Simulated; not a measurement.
**CH₃+ (singlet): the correlation ladder at distance C1–H4 = 1.504 Å, cc-pVDZ**

How much of the correlation energy of CH₃+ (singlet) does each wave-function method recover here?

The runs use an electronic-structure code, Gaussian basis; cc-pVDZ, core rule «outside noble gas», up to 1 orbitals frozen.

To be run: UHF; CCSD(T) on RHF; BCCD(T) on RHF; CISD; CCSDT(Q) on RHF; CCSDTQ on RHF; CASSCF and MRCISD+Q, 2 electrons in 2 orbitals; CASSCF and NEVPT2, 2 electrons in 2 orbitals; CASSCF and MRCISD+Q, 6 electrons in 7 orbitals; CASSCF and MRCISD+Q(relaxed), 6 electrons in 7 orbitals; CASSCF and NEVPT2, 6 electrons in 7 orbitals; Full CI.

13 further runs of the same task are left out: 6 that didn't finish, 7 set aside as unsound or not needed.

### 1 The system

The geometry derives from a PBE0/def2-TZVP stationary point (not a proven minimum). One bond is set to the value named and the two fragments are kept rigid.

4 atoms, charge 1, spin multiplicity 1.

Atoms are counted from 1 here; the program's logs count them from 0.

Bond lengths: C1–H2 1.093 Å, C1–H3 1.093 Å. Angles: H2–C1–H3 120.0°.

Coordinates:

```xyz
4
CH3
C     0.01346    0.02402   -0.00008
H     1.10662    0.03792   -0.00031
H    -0.54515    0.96377   -0.00288
H    -0.72192   -1.28793    0.00410
```

In the tables R marks a restricted determinant and U an unrestricted one; 'valence' is the active space of 6 electrons in 7 orbitals; 'pair' is the active space of 2 electrons in 2 orbitals; energies count from the table's Hartree-Fock row.

### 2 UHF

Input file in.yaml:

```yaml
crystal:
  periodic: [false, false, false]
  atoms:
    - {symbol: C, position_ang: [0.013465, 0.024022, -0.000076]}
    - {symbol: H, position_ang: [1.106617, 0.037919, -0.000310]}
    - {symbol: H, position_ang: [-0.545148, 0.963766, -0.002879]}
    - {symbol: H, position_ang: [-0.721916, -1.287929, 0.004100]}
basis:
  gaussian: {orbitals: cc-pVDZ}
total_charge: 1
magnetization: {spin_polarized: true, initial_magnetization: 0}
hamiltonian: {xc: hf}
output: {orbitals: {seedname: orbitals}}
```

Command:

```bash
$ dft run in.yaml --threads 1 --pin off --events-out ev --progress --plain --max-ram 2393MiB
```

The log of the run:

```text
Functional definition: HF
  name "HF"
  cite "Fock, Z. Phys. 61, 126 (1930) doi:10.1007/BF01340294"
  parent pbe
  exchange = exact_x
  correlation = 0
261 factors; integrals over basis functions are off by at most 1.5e-3 eV
mean field evaluation 1: about -1065.4677 eV, gradient 8.7e0 eV
mean field evaluation 2: about -1065.4669 eV, gradient 8.7e0 eV
mean field evaluation 4: about -1065.9726 eV, gradient 5.6e-1 eV
mean field evaluation 8: about -1065.9756 eV, gradient 5.4e-6 eV
mean field -1065.97555042 eV, -39.1738789339 hartree, gradient 5.3e-6 eV, S^2 0.000000; 0 other end points of the search recorded, 0 dependent functions left out
reference -1065.97555042 eV, -39.1738789339 hartree; 4, 4 occupied and 25, 25 virtual orbitals, 261 factors
Total energy: -1065.97555042 eV, -39.1738789339 hartree
```

Wall time 0.09 s (1 thread of Intel Xeon Platinum 8488C, shared host).

From the report: ⟨S²⟩ of the determinant 0.000 (pure singlet: 0.00).

The unrestricted search falls back on the restricted solution.

### 3 CCSD(T) on RHF

in.yaml: that of step 2 with these lines changed.

```diff
@@ -10,4 +10,3 @@
 total_charge: 1
-magnetization: {spin_polarized: true, initial_magnetization: 0}
-hamiltonian: {xc: hf}
-output: {orbitals: {seedname: orbitals}}
+magnetization: {spin_polarized: false}
+correlation: {method: ccsd_t, electrons: outside_noble_gas}
```

Launched as before.

The log of the run:

```text
Functional definition: HF
  name "HF"
  cite "Fock, Z. Phys. 61, 126 (1930) doi:10.1007/BF01340294"
  parent pbe
  exchange = exact_x
  correlation = 0
261 factors; integrals over basis functions are off by at most 1.5e-3 eV
mean field evaluation 1: about -1065.4677 eV, gradient 1.2e1 eV
mean field evaluation 2: about -1065.4669 eV, gradient 1.2e1 eV
mean field evaluation 4: about -1065.9727 eV, gradient 7.9e-1 eV
mean field evaluation 8: about -1065.9756 eV, gradient 9.1e-7 eV
mean field -1065.97555042 eV, -39.1738789339 hartree, gradient 1.3e-6 eV, S^2 0.000000; 0 other end points of the search recorded, 0 dependent functions left out
1 core orbitals not correlated: weight in the atoms' cores, before any rotation towards them, 1.000 or more for the frozen orbitals, at most 0.000 for the correlated occupied ones
reference -1065.97555042 eV, -39.1738789339 hartree; 3, 3 occupied and 25, 25 virtual orbitals, 261 factors
second order -3.05671193 eV of doubles, -0.00000000 eV of singles
cycle   1  -3.57051444 eV  change   -5.1e-1 eV  update   4.8e-2
cycle   2  -3.77078069 eV  change   -2.0e-1 eV  update   1.8e-2
cycle   3  -3.77657189 eV  change   -5.8e-3 eV  update   3.5e-3
cycle   4  -3.77684483 eV  change   -2.7e-4 eV  update   7.8e-4
cycle   5  -3.77675412 eV  change    9.1e-5 eV  update   2.7e-4
cycle   6  -3.77677389 eV  change   -2.0e-5 eV  update   6.7e-5
cycle   7  -3.77679691 eV  change   -2.3e-5 eV  update   1.7e-5
cycle   8  -3.77679440 eV  change    2.5e-6 eV  update   5.4e-6
perturbative correction -0.06521483 eV, -0.0023966007 hartree
Total energy: -1069.81755965 eV, -39.3150701687 hartree
```

Wall time 0.15 s (1 thread of Intel Xeon Platinum 8488C, shared host).

From the report: correlation -3.8420 eV; T1 0.007; largest double amplitude 0.10.

### 4 BCCD(T) on RHF

in.yaml: that of step 3 with these lines changed.

```diff
@@ -11,2 +11,2 @@
 magnetization: {spin_polarized: false}
-correlation: {method: ccsd_t, electrons: outside_noble_gas}
+correlation: {method: bccd_t, electrons: outside_noble_gas}
```

The command is unchanged.

The log of the run:

```text
Functional definition: HF
  name "HF"
  cite "Fock, Z. Phys. 61, 126 (1930) doi:10.1007/BF01340294"
  parent pbe
  exchange = exact_x
  correlation = 0
261 factors; integrals over basis functions are off by at most 1.5e-3 eV
mean field evaluation 1: about -1065.4677 eV, gradient 1.2e1 eV
mean field evaluation 2: about -1065.4669 eV, gradient 1.2e1 eV
mean field evaluation 4: about -1065.9727 eV, gradient 7.9e-1 eV
mean field evaluation 8: about -1065.9756 eV, gradient 9.1e-7 eV
mean field -1065.97555042 eV, -39.1738789339 hartree, gradient 1.3e-6 eV, S^2 0.000000; 0 other end points of the search recorded, 0 dependent functions left out
1 core orbitals not correlated: weight in the atoms' cores, before any rotation towards them, 1.000 or more for the frozen orbitals, at most 0.000 for the correlated occupied ones
reference -1065.97555042 eV, -39.1738789339 hartree; 3, 3 occupied and 25, 25 virtual orbitals, 261 factors
second order -3.05671193 eV of doubles, -0.00000000 eV of singles
cycle   1  -3.57470894 eV  change   -5.2e-1 eV  update   4.8e-2
cycle   2  -3.76996469 eV  change   -2.0e-1 eV  update   1.8e-2
cycle   3  -3.77566585 eV  change   -5.7e-3 eV  update   3.5e-3
cycle   4  -3.77583326 eV  change   -1.7e-4 eV  update   7.6e-4
cycle   5  -3.77575021 eV  change    8.3e-5 eV  update   2.5e-4
cycle   6  -3.77576558 eV  change   -1.5e-5 eV  update   6.7e-5
cycle   7  -3.77578322 eV  change   -1.8e-5 eV  update   1.9e-5
cycle   8  -3.77578542 eV  change   -2.2e-6 eV  update   6.1e-6
perturbative correction -0.06624528 eV, -0.0024344691 hartree
Total energy: -1069.81758112 eV, -39.3150709577 hartree
```

Run time: 0.21 s. Hardware: 1 thread of Intel Xeon Platinum 8488C, shared host.

From the report: correlation -3.8420 eV; largest double amplitude 0.10.

### 5 CISD

in.yaml: that of step 4 with these lines changed.

```diff
@@ -10,3 +10,2 @@
 total_charge: 1
-magnetization: {spin_polarized: false}
-correlation: {method: bccd_t, electrons: outside_noble_gas}
+correlation: {active_space: {ras: {orbitals: [3, 0, 25], electrons: 6, max_holes: 2, max_particles: 2}, fixed_orbitals: true}}
```

Launched as before.

The log of the run:

```text
Functional definition: HF
  name "HF"
  cite "Fock, Z. Phys. 61, 126 (1930) doi:10.1007/BF01340294"
  parent pbe
  exchange = exact_x
  correlation = 0
261 factors; integrals over basis functions are off by at most 1.5e-3 eV
mean field evaluation 1: about -1065.4677 eV, gradient 1.2e1 eV
mean field evaluation 2: about -1065.4669 eV, gradient 1.2e1 eV
mean field evaluation 4: about -1065.9727 eV, gradient 7.9e-1 eV
mean field evaluation 8: about -1065.9756 eV, gradient 9.1e-7 eV
mean field -1065.97555042 eV, -39.1738789339 hartree, gradient 1.3e-6 eV, S^2 0.000000; 0 other end points of the search recorded, 0 dependent functions left out
reference -1065.97555042 eV, -39.1738789339 hartree; 4, 4 occupied and 25, 25 virtual orbitals, 261 factors
state -1069.62109353 eV, -39.3078501720 hartree
Total energy: -1069.62109353 eV, -39.3078501720 hartree
```

Wall time 0.42 s (1 thread of Intel Xeon Platinum 8488C, shared host).

From the report: 2,272 determinants.

### 6 CCSDT(Q) on RHF

in.yaml: that of step 5 with these lines changed.

```diff
@@ -10,2 +10,3 @@
 total_charge: 1
-correlation: {active_space: {ras: {orbitals: [3, 0, 25], electrons: 6, max_holes: 2, max_particles: 2}, fixed_orbitals: true}}
+magnetization: {spin_polarized: false}
+correlation: {method: ccsdt_q, electrons: outside_noble_gas}
```

Same command.

The log of the run:

```text
Functional definition: HF
  name "HF"
  cite "Fock, Z. Phys. 61, 126 (1930) doi:10.1007/BF01340294"
  parent pbe
  exchange = exact_x
  correlation = 0
516 factors; integrals over basis functions are off by at most 1.6e-7 eV
mean field evaluation 1: about -1065.4677 eV, gradient 1.2e1 eV
mean field evaluation 2: about -1065.4669 eV, gradient 1.2e1 eV
mean field evaluation 4: about -1065.9727 eV, gradient 7.9e-1 eV
mean field evaluation 8: about -1065.9755 eV, gradient 9.1e-7 eV
mean field -1065.97554714 eV, -39.1738788133 hartree, gradient 1.3e-6 eV, S^2 0.000000; 0 other end points of the search recorded, 0 dependent functions left out
1 core orbitals not correlated: weight in the atoms' cores, before any rotation towards them, 1.000 or more for the frozen orbitals, at most 0.000 for the correlated occupied ones
reference -1065.97554714 eV, -39.1738788133 hartree; 3, 3 occupied and 25, 25 virtual orbitals, 516 factors
second order -3.05673525 eV of doubles, -0.00000000 eV of singles
cycle   1  -3.57051101 eV  change   -5.1e-1 eV  update   5.1e-2
cycle   2  -3.85145728 eV  change   -2.8e-1 eV  update   2.2e-2
cycle   3  -3.85320191 eV  change   -1.7e-3 eV  update   4.6e-3
cycle   4  -3.85479868 eV  change   -1.6e-3 eV  update   1.6e-3
cycle   5  -3.85493244 eV  change   -1.3e-4 eV  update   5.7e-4
cycle   6  -3.85481548 eV  change    1.2e-4 eV  update   2.2e-4
cycle   7  -3.85499866 eV  change   -1.8e-4 eV  update   8.1e-5
cycle   8  -3.85499225 eV  change    6.4e-6 eV  update   2.4e-5
cycle   9  -3.85497087 eV  change    2.1e-5 eV  update   8.5e-6
cycle  10  -3.85497295 eV  change   -2.1e-6 eV  update   2.6e-6
cycle  11  -3.85497471 eV  change   -1.8e-6 eV  update   1.1e-6
cycle  12  -3.85497430 eV  change    4.1e-7 eV  update   3.5e-7
cycle  13  -3.85497395 eV  change    3.5e-7 eV  update   1.4e-7
perturbative correction -0.00272950 eV, -0.0001003074 hartree
Total energy: -1069.83325060 eV, -39.3156468004 hartree
```

Run time: 0.57 s. Hardware: 1 thread of Intel Xeon Platinum 8488C, shared host.

From the report: correlation -3.8577 eV; T1 0.008; largest double amplitude 0.10.

### 7 CCSDTQ on RHF

in.yaml: that of step 6 with these lines changed.

```diff
@@ -11,2 +11,2 @@
 magnetization: {spin_polarized: false}
-correlation: {method: ccsdt_q, electrons: outside_noble_gas}
+correlation: {method: ccsdtq, electrons: outside_noble_gas}
```

Launched as before.

The log of the run:

```text
Functional definition: HF
  name "HF"
  cite "Fock, Z. Phys. 61, 126 (1930) doi:10.1007/BF01340294"
  parent pbe
  exchange = exact_x
  correlation = 0
516 factors; integrals over basis functions are off by at most 1.6e-7 eV
mean field evaluation 1: about -1065.4677 eV, gradient 1.2e1 eV
mean field evaluation 2: about -1065.4669 eV, gradient 1.2e1 eV
mean field evaluation 4: about -1065.9727 eV, gradient 7.9e-1 eV
mean field evaluation 8: about -1065.9755 eV, gradient 9.1e-7 eV
mean field -1065.97554714 eV, -39.1738788133 hartree, gradient 1.3e-6 eV, S^2 0.000000; 0 other end points of the search recorded, 0 dependent functions left out
1 core orbitals not correlated: weight in the atoms' cores, before any rotation towards them, 1.000 or more for the frozen orbitals, at most 0.000 for the correlated occupied ones
reference -1065.97554714 eV, -39.1738788133 hartree; 3, 3 occupied and 25, 25 virtual orbitals, 516 factors
second order -3.05673525 eV of doubles, -0.00000000 eV of singles
cycle   1  -3.57051101 eV  change   -5.1e-1 eV  update   5.1e-2
cycle   2  -3.85791661 eV  change   -2.9e-1 eV  update   2.2e-2
cycle   3  -3.85364165 eV  change    4.3e-3 eV  update   4.7e-3
cycle   4  -3.85766710 eV  change   -4.0e-3 eV  update   1.8e-3
cycle   5  -3.85835045 eV  change   -6.8e-4 eV  update   6.3e-4
cycle   6  -3.85800050 eV  change    3.5e-4 eV  update   2.4e-4
cycle   7  -3.85812941 eV  change   -1.3e-4 eV  update   9.7e-5
cycle   8  -3.85814887 eV  change   -1.9e-5 eV  update   3.3e-5
cycle   9  -3.85813857 eV  change    1.0e-5 eV  update   1.4e-5
cycle  10  -3.85813432 eV  change    4.2e-6 eV  update   5.0e-6
cycle  11  -3.85813400 eV  change    3.3e-7 eV  update   2.5e-6
cycle  12  -3.85813480 eV  change   -8.0e-7 eV  update   1.7e-6
cycle  13  -3.85813465 eV  change    1.5e-7 eV  update   4.5e-7
Total energy: -1069.83368179 eV, -39.3156626464 hartree
```

It took 6.5 s on 1 thread of Intel Xeon Platinum 8488C, shared host.

From the report: correlation -3.8581 eV; T1 0.008; largest double amplitude 0.10.

### 8 CASSCF and MRCISD+Q, 2 electrons in 2 orbitals

in.yaml: that of step 7 with these lines changed.

```diff
@@ -10,3 +10,2 @@
 total_charge: 1
-magnetization: {spin_polarized: false}
-correlation: {method: ccsdtq, electrons: outside_noble_gas}
+correlation: {method: fic_mrcisd_q, electrons: outside_noble_gas, active_space: {window: {electrons: 2, orbitals: 2}}}
```

Launched as before.

The log of the run:

```text
Functional definition: HF
  name "HF"
  cite "Fock, Z. Phys. 61, 126 (1930) doi:10.1007/BF01340294"
  parent pbe
  exchange = exact_x
  correlation = 0
261 factors; integrals over basis functions are off by at most 1.5e-3 eV
mean field evaluation 1: about -1065.4677 eV, gradient 1.2e1 eV
mean field evaluation 2: about -1065.4669 eV, gradient 1.2e1 eV
mean field evaluation 4: about -1065.9727 eV, gradient 7.9e-1 eV
mean field evaluation 8: about -1065.9756 eV, gradient 9.1e-7 eV
mean field -1065.97555042 eV, -39.1738789339 hartree, gradient 1.3e-6 eV, S^2 0.000000; 0 other end points of the search recorded, 0 dependent functions left out
reference -1065.97555042 eV, -39.1738789339 hartree; 4, 4 occupied and 25, 25 virtual orbitals, 261 factors
state -1066.75914458 eV, -39.2026754880 hartree
contracted CI cycle   1: correlation 0.00000000 eV, 0.0000000000 hartree, residual 1.47e1 eV
contracted CI cycle   2: correlation -2.85529665 eV, -0.1049302163 hartree, residual 2.37e0 eV
contracted CI cycle   3: correlation -2.93639759 eV, -0.1079106209 hartree, residual 5.44e-1 eV
contracted CI cycle   4: correlation -2.94105310 eV, -0.1080817080 hartree, residual 1.38e-1 eV
contracted CI cycle   5: correlation -2.94142453 eV, -0.1080953577 hartree, residual 5.36e-2 eV
contracted CI cycle   6: correlation -2.94148629 eV, -0.1080976275 hartree, residual 2.21e-2 eV
contracted CI cycle   7: correlation -2.94149528 eV, -0.1080979578 hartree, residual 8.44e-3 eV
contracted CI cycle   8: correlation -2.94149665 eV, -0.1080980079 hartree, residual 3.13e-3 eV
contracted CI cycle   9: correlation -2.94149681 eV, -0.1080980141 hartree, residual 9.16e-4 eV
state -1066.75914458 eV, -39.2026754880 hartree; corrected -1069.83773469 eV, -39.3158115878 hartree
Total energy: -1069.83773469 eV, -39.3158115878 hartree
```

Wall time 0.27 s (1 thread of Intel Xeon Platinum 8488C, shared host).

From the report: 4 determinants; active occupations 1.94, 0.06.

### 9 CASSCF and NEVPT2, 2 electrons in 2 orbitals

in.yaml: that of step 8 with these lines changed.

```diff
@@ -10,2 +10,2 @@
 total_charge: 1
-correlation: {method: fic_mrcisd_q, electrons: outside_noble_gas, active_space: {window: {electrons: 2, orbitals: 2}}}
+correlation: {method: sc_nevpt2, electrons: outside_noble_gas, active_space: {window: {electrons: 2, orbitals: 2}}}
```

Launched as before.

The log of the run:

```text
Functional definition: HF
  name "HF"
  cite "Fock, Z. Phys. 61, 126 (1930) doi:10.1007/BF01340294"
  parent pbe
  exchange = exact_x
  correlation = 0
261 factors; integrals over basis functions are off by at most 1.5e-3 eV
mean field evaluation 1: about -1065.4677 eV, gradient 1.2e1 eV
mean field evaluation 2: about -1065.4669 eV, gradient 1.2e1 eV
mean field evaluation 4: about -1065.9727 eV, gradient 7.9e-1 eV
mean field evaluation 8: about -1065.9756 eV, gradient 9.1e-7 eV
mean field -1065.97555042 eV, -39.1738789339 hartree, gradient 1.3e-6 eV, S^2 0.000000; 0 other end points of the search recorded, 0 dependent functions left out
reference -1065.97555042 eV, -39.1738789339 hartree; 4, 4 occupied and 25, 25 virtual orbitals, 261 factors
state -1066.75914458 eV, -39.2026754880 hartree
state -1066.75914458 eV, -39.2026754880 hartree; corrected -1069.17753819 eV, -39.2915498137 hartree
Total energy: -1069.17753819 eV, -39.2915498137 hartree
```

Wall time 0.18 s (1 thread of Intel Xeon Platinum 8488C, shared host).

From the report: 4 determinants; active occupations 1.94, 0.06.

### 10 CASSCF and MRCISD+Q, 6 electrons in 7 orbitals

in.yaml: that of step 9 with these lines changed.

```diff
@@ -10,2 +10,2 @@
 total_charge: 1
-correlation: {method: sc_nevpt2, electrons: outside_noble_gas, active_space: {window: {electrons: 2, orbitals: 2}}}
+correlation: {method: fic_mrcisd_q, electrons: outside_noble_gas, active_space: {window: {electrons: 6, orbitals: 7}, shells: [{species: C, l: s, shell: 2}, {species: C, l: p, shell: 2}, {species: H, l: s, shell: 1}]}}
```

The command is unchanged.

The log of the run:

```text
Functional definition: HF
  name "HF"
  cite "Fock, Z. Phys. 61, 126 (1930) doi:10.1007/BF01340294"
  parent pbe
  exchange = exact_x
  correlation = 0
516 factors; integrals over basis functions are off by at most 1.6e-7 eV
mean field evaluation 1: about -1065.4677 eV, gradient 1.2e1 eV
mean field evaluation 2: about -1065.4669 eV, gradient 1.2e1 eV
mean field evaluation 4: about -1065.9727 eV, gradient 7.9e-1 eV
mean field evaluation 8: about -1065.9755 eV, gradient 9.1e-7 eV
mean field -1065.97554714 eV, -39.1738788133 hartree, gradient 1.3e-6 eV, S^2 0.000000; 0 other end points of the search recorded, 0 dependent functions left out
reference -1065.97554714 eV, -39.1738788133 hartree; 4, 4 occupied and 25, 25 virtual orbitals, 516 factors
state -1068.08522859 eV, -39.2514081764 hartree
contracted CI cycle   1: correlation 0.00000000 eV, 0.0000000000 hartree, residual 1.15e1 eV
contracted CI cycle   2: correlation -1.63410507 eV, -0.0600522538 hartree, residual 2.33e0 eV
contracted CI cycle   3: correlation -1.69553440 eV, -0.0623097400 hartree, residual 4.34e-1 eV
contracted CI cycle   4: correlation -1.69760806 eV, -0.0623859455 hartree, residual 8.80e-2 eV
contracted CI cycle   5: correlation -1.69768852 eV, -0.0623889023 hartree, residual 1.73e-2 eV
contracted CI cycle   6: correlation -1.69769164 eV, -0.0623890170 hartree, residual 3.68e-3 eV
contracted CI cycle   7: correlation -1.69769178 eV, -0.0623890221 hartree, residual 7.82e-4 eV
state -1068.08522859 eV, -39.2514081764 hartree; corrected -1069.82479019 eV, -39.3153358864 hartree
Total energy: -1069.82479019 eV, -39.3153358864 hartree
Checks for a lower state left out: starts, orbital_swaps
```

It took 0.99 s on 1 thread of Intel Xeon Platinum 8488C, shared host.

From the report: 321 determinants; active occupations 1.98, 1.98, 1.94, 0.05, 0.02, 0.02, 0.01.

### 11 CASSCF and MRCISD+Q(relaxed), 6 electrons in 7 orbitals

Input file in.yaml:

```yaml
crystal:
  periodic: [false, false, false]
  atoms:
    - {symbol: C, position_ang: [0.013465, 0.024022, -0.000076]}
    - {symbol: H, position_ang: [1.106617, 0.037919, -0.000310]}
    - {symbol: H, position_ang: [-0.545148, 0.963766, -0.002879]}
    - {symbol: H, position_ang: [-0.721916, -1.287929, 0.004100]}
basis:
  gaussian: {orbitals: cc-pVDZ}
total_charge: 1
correlation: {method: fic_mrcisd_q_relaxed, electrons: outside_noble_gas, active_space: {window: {electrons: 6, orbitals: 7}, shells: [{species: C, l: s, shell: 2}, {species: C, l: p, shell: 2}, {species: H, l: s, shell: 1}]}}
```

The command is unchanged.

The log of the run:

```text
Functional definition: HF
  name "HF"
  cite "Fock, Z. Phys. 61, 126 (1930) doi:10.1007/BF01340294"
  parent pbe
  exchange = exact_x
  correlation = 0
516 factors; integrals over basis functions are off by at most 1.6e-7 eV
mean field evaluation 1: about -1065.4677 eV, gradient 1.2e1 eV
mean field evaluation 2: about -1065.4669 eV, gradient 1.2e1 eV
mean field evaluation 4: about -1065.9727 eV, gradient 7.9e-1 eV
mean field evaluation 8: about -1065.9755 eV, gradient 9.1e-7 eV
mean field -1065.97554714 eV, -39.1738788133 hartree, gradient 1.3e-6 eV, S^2 0.000000; 0 other end points of the search recorded, 0 dependent functions left out
reference -1065.97554714 eV, -39.1738788133 hartree; 4, 4 occupied and 25, 25 virtual orbitals, 516 factors
state -1068.08522859 eV, -39.2514081764 hartree
contracted CI cycle   1: correlation 0.00000000 eV, 0.0000000000 hartree, residual 1.15e1 eV
contracted CI cycle   2: correlation -1.63410507 eV, -0.0600522538 hartree, residual 2.48e0 eV
contracted CI cycle   3: correlation -1.70893683 eV, -0.0628022700 hartree, residual 7.87e-1 eV
contracted CI cycle   4: correlation -1.71640224 eV, -0.0630766188 hartree, residual 3.14e-1 eV
contracted CI cycle   5: correlation -1.71763685 eV, -0.0631219901 hartree, residual 1.22e-1 eV
contracted CI cycle   6: correlation -1.71786007 eV, -0.0631301933 hartree, residual 5.44e-2 eV
contracted CI cycle   7: correlation -1.71790012 eV, -0.0631316650 hartree, residual 2.33e-2 eV
contracted CI cycle   8: correlation -1.71790772 eV, -0.0631319444 hartree, residual 8.82e-3 eV
contracted CI cycle   9: correlation -1.71790883 eV, -0.0631319850 hartree, residual 3.58e-3 eV
contracted CI cycle  10: correlation -1.71790900 eV, -0.0631319915 hartree, residual 1.39e-3 eV
contracted CI cycle  11: correlation -1.71790903 eV, -0.0631319924 hartree, residual 4.65e-4 eV
state -1068.08522859 eV, -39.2514081764 hartree; corrected -1069.84684801 eV, -39.3161464961 hartree
Total energy: -1069.84684801 eV, -39.3161464961 hartree
Checks for a lower state left out: starts, orbital_swaps
```

Wall time 1.2 s (1 thread of Intel Xeon Platinum 8488C, shared host).

From the report: 321 determinants; active occupations 1.98, 1.98, 1.94, 0.05, 0.02, 0.02, 0.01.

(Part 1 of 2 ends here.)
